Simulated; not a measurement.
Ladder of methods for the band gap of rock-salt ScN

Reference value: 0.9 ± 0.1 eV (measured, temperature not stated, no zero-point or thermal correction, indirect Γ-X, our sources range from 0.90 to 1.30; as tabulated in Qteish et al. (2006), arXiv:cond-mat/0611435).

**Question.** What do LDA, PBE, revPBE, rVV10, r²SCAN, r²SCAN-D4, B3LYP (VWN-RPA form), r²SCAN0, Hartree–Fock give, and how far is each from the reference?

**Answer.** 
```csv
level (code),value (eV),cell (Å³/atom),difference (eV)
LDA,0.00,11.40,-0.90
PBE,0.00,11.40,-0.90
revPBE,0.05 (indirect),11.67,-0.85
rVV10,0.03 (indirect),11.62,-0.87
r²SCAN,0.33 (indirect),11.40,-0.57
r²SCAN-D4,0.31 (indirect),11.27,-0.59
B3LYP (VWN-RPA form),1.36 (indirect),11.40,+0.46
r²SCAN0,1.86 (indirect),11.40,+0.96
Hartree–Fock,7.97 (indirect),11.40,+7.07
```

The levels aren't ranked against this reference (sources at odds).

Semilocal Kohn–Sham gaps run low as a rule, and all computed gaps are for a static lattice, while measured ones hold electron–phonon shifts unless said otherwise. A gap of zero means that the bands touch or overlap; how far they overlap is not shown.  Values are at the measured cell; revPBE at the level's own relaxed cell; rVV10 at the level's own equilibrium cell; r²SCAN-D4 at the level's own relaxed cell. Cutoffs and k meshes differ between the levels. The program's density-functional and Hartree–Fock values are scalar-relativistic unless marked +SOC, with PAW data made under PBE.

Differences are worked out from the printed values.

The program is an electronic-structure code.
